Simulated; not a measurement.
**SiCF+ (triplet): wave-function methods side by side, def2-QZVPP**

Aim: climb from Hartree-Fock through coupled cluster for SiCF+ (triplet) at one geometry and basis, and see what each rung misses.

Program: an electronic-structure code, Gaussian basis. Level of theory: def2-QZVPP, core rule «outside noble gas», up to 7 orbitals frozen. These are calculated values, not measurements.

Plan: UHF; ROHF; CCSD(T) on UHF.

**1. The geometry**

The geometry is a PBE0/def2-TZVP stationary point (not a proven minimum) of the parent state, kept for this charge and spin.

3 atoms, charge 1, spin multiplicity 3.

Atoms are counted from 1 here; the program's logs count them from 0.

Bond lengths: F1–C2 1.299 Å, C2–Si3 1.895 Å. Angles: F1–C2–Si3 122.9°.

In the tables R marks a restricted open-shell determinant and U an unrestricted one; energies count from the table's Hartree-Fock row.

**2. UHF**

in.yaml reads:

```yaml
crystal:
  periodic: [false, false, false]
  atoms:
    - {symbol: F, position_ang: [0.000000, -0.229980, 1.548266]}
    - {symbol: C, position_ang: [0.000000, 0.558036, 0.515839]}
    - {symbol: Si, position_ang: [0.000000, -0.083073, -1.267920]}
basis:
  gaussian: {orbitals: "def2-QZVPP.json"}
total_charge: 1
magnetization: {spin_polarized: true, initial_magnetization: 2}
hamiltonian: {xc: hf}
output: {orbitals: {seedname: orbitals}}
```

Command:

```console
$ dft run in.yaml --threads 1 --pin off --events-out ev --progress --plain --max-ram 2393MiB
```

What it wrote:

```text
Functional definition: HF
  name "HF"
  cite "Fock, Z. Phys. 61, 126 (1930) doi:10.1007/BF01340294"
  parent pbe
  exchange = exact_x
  correlation = 0
884 factors; their error is unknown
mean field evaluation 1: about -11580.8688 eV, gradient 4.1e1 eV
mean field evaluation 2: about -11584.4623 eV, gradient 3.5e1 eV
mean field evaluation 4: about -11588.7280 eV, gradient 2.6e0 eV
mean field evaluation 8: about -11588.9473 eV, gradient 2.5e-1 eV
mean field evaluation 16: about -11589.0007 eV, gradient 1.6e-3 eV
mean field evaluation 32: about -11586.2050 eV, gradient 7.7e0 eV
mean field evaluation 64: about -11586.9908 eV, gradient 1.2e0 eV
mean field -11589.00072365 eV, -425.8879212872 hartree, gradient 1.2e-5 eV, S^2 2.176293; 2 other end points of the search recorded, 0 dependent functions left out
reference -11589.00072365 eV, -425.8879212872 hartree; 15, 13 occupied and 169, 171 virtual orbitals, 884 factors
Total energy: -11589.00072365 eV, -425.8879212872 hartree
```

It took 10 s on 1 thread of Arm Neoverse V2, shared host; peak memory 0.32 GiB.

From the report: ⟨S²⟩ of the determinant 2.176 (pure triplet: 2.00).

**3. ROHF**

Changes to in.yaml since step 2:

```diff
@@ -9,3 +9,3 @@
 total_charge: 1
-magnetization: {spin_polarized: true, initial_magnetization: 2}
+magnetization: {spin_polarized: false, initial_magnetization: 2}
 hamiltonian: {xc: hf}
```

The command is unchanged.

What it wrote:

```text
Functional definition: HF
  name "HF"
  cite "Fock, Z. Phys. 61, 126 (1930) doi:10.1007/BF01340294"
  parent pbe
  exchange = exact_x
  correlation = 0
884 factors; their error is unknown
mean field evaluation 1: about -11580.8028 eV, gradient 5.5e1 eV
mean field evaluation 2: about -11577.9223 eV, gradient 6.2e1 eV
mean field evaluation 4: about -11588.3582 eV, gradient 3.8e0 eV
mean field evaluation 8: about -11588.6873 eV, gradient 2.7e-1 eV
mean field evaluation 16: about -11588.7356 eV, gradient 5.6e-2 eV
mean field evaluation 32: about -11583.8590 eV, gradient 9.0e0 eV
mean field -11588.73563255 eV, -425.8781793692 hartree, gradient 4.1e-5 eV, S^2 2.000000; 0 other end points of the search recorded, 0 dependent functions left out
reference -11588.73563255 eV, -425.8781793692 hartree; 15, 13 occupied and 169, 171 virtual orbitals, 884 factors
Total energy: -11588.73563255 eV, -425.8781793692 hartree
```

It took 5.5 s on 1 thread of Arm Neoverse V2, shared host; peak memory 0.3 GiB.

**4. CCSD(T) on UHF**

Changes to in.yaml since step 3:

```diff
@@ -9,4 +9,3 @@
 total_charge: 1
-magnetization: {spin_polarized: false, initial_magnetization: 2}
-hamiltonian: {xc: hf}
-output: {orbitals: {seedname: orbitals}}
+magnetization: {spin_polarized: true, initial_magnetization: 2}
+correlation: {method: ccsd_t, electrons: outside_noble_gas}
```

Command:

```console
$ dft run in.yaml --threads 4 --pin off --events-out ev --progress --plain --max-ram 9574MiB
```

What it wrote (excerpt; [...] marks lines left out):

```text
Functional definition: HF
  name "HF"
  cite "Fock, Z. Phys. 61, 126 (1930) doi:10.1007/BF01340294"
  parent pbe
[...]
1136 factors; integrals over basis functions are off by at most 7.2e-4 eV
[...]
mean field -11589.00096772 eV, -425.8879302566 hartree, gradient 2.7e-6 eV, S^2 2.176292; 8 other end points of the search recorded, 0 dependent functions left out
determinant -11589.00096772 eV, -425.8879302566 hartree, with singles and doubles -11602.06069221 eV, -426.3678662795 hartree
determinant -11587.04479354 eV, -425.8160421817 hartree, with singles and doubles -11600.08419632 eV, -426.2952313954 hartree
determinant -11586.55399217 eV, -425.7980055639 hartree, with singles and doubles -11599.57995695 eV, -426.2767009402 hartree
determinant -11586.07260162 eV, -425.7803147875 hartree, with singles and doubles -11598.95410359 eV, -426.2537012534 hartree
determinant -11585.62911519 eV, -425.7640169618 hartree, with singles and doubles -11598.17478834 eV, -426.2250619463 hartree
7 core orbitals not correlated: weight in the atoms' cores, before any rotation towards them, 1.000 or more for the frozen orbitals, at most 0.000 for the correlated occupied ones
reference -11589.00096772 eV, -425.8879302566 hartree; 8, 6 occupied and 169, 171 virtual orbitals, 1136 factors
second order -12.20221673 eV of doubles, -0.00000000 eV of singles
cycle   1  -12.85871167 eV  change    -1.7e0 eV  update   2.8e-2
[...]
cycle  13  -12.91435423 eV  change    1.2e-6 eV  update   1.5e-5
perturbative correction -0.57612681 eV, -0.0211722696 hartree
Total energy: -11602.49144875 eV, -426.3836962905 hartree
```

Wall time 33 s (4 threads of Arm Neoverse V2, shared host); peak memory 2.8 GiB.

From the report: ⟨S²⟩ of the determinant 2.176 (pure triplet: 2.00); correlation -13.4905 eV; T1 0.044; largest double amplitude 0.06.

**5. Misses and costs**

No level here is safe as a reference; UCCSD(T) serves as a yardstick only. Rows without a time are mean-field rows or come out of runs for another level: lower rungs of the coupled-cluster runs, or the Hartree-Fock search.

```
  method  energy from the lowest ROHF (kJ/mol)  from UCCSD(T) (kJ/mol)  time
     ROHF                                  0.0                 +1327.2      
     UHF                                -25.6                 +1301.6      
    UMP2                              -1202.9                  +124.3      
   UCCSD                              -1271.6                   +55.6      
UCCSD(T)                              -1327.2                       0  33 s
```

**6. Summary of results**

| quantity | value |
| --- | --- |
| UCCSD(T) from the ROHF energy | -13.7558 eV |
| UMP2 from UCCSD(T) | +124.3 kJ/mol |

**Reading.** Warnings: spin contamination.
